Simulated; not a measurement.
Results of r²SCAN-D4 (plane waves, PAW) for rock-salt BaO.

Settings: plane-wave cutoff 560 eV, 10×10×10 k mesh, Fermi–Dirac smearing 0.01 eV, scalar-relativistic PAW data made under PBE.

Properties against volume:

| V (Å³/atom) | P (GPa) | direct gap at Γ (eV) | smallest gap on the k mesh (eV) |
|---|---|---|---|
| 19.883 | 5.49 | 5.196 | 2.122 |
| 20.306 | 3.45 | 5.024 | 2.206 |
| 20.729 | 1.63 | 4.859 | 2.283 |
| 21.152 | 0.00 | 4.701 | 2.353 |
| 21.575 | -1.46 | 4.551 | 2.418 |
| 21.998 | -2.76 | 4.407 | 2.477 |
| 22.421 | -3.93 | 4.270 | 2.531 |

The fundamental gap (2.35 eV at the equilibrium volume, with added k points) lies elsewhere than Γ–Γ.

Measured, for comparison: band gap 4.4 eV (temperature not stated, not corrected to a static lattice; as tabulated in Abedi et al. (2022), arXiv:2211.14644).

Spin–orbit coupling is not included.

The program is a code for electronic structure.
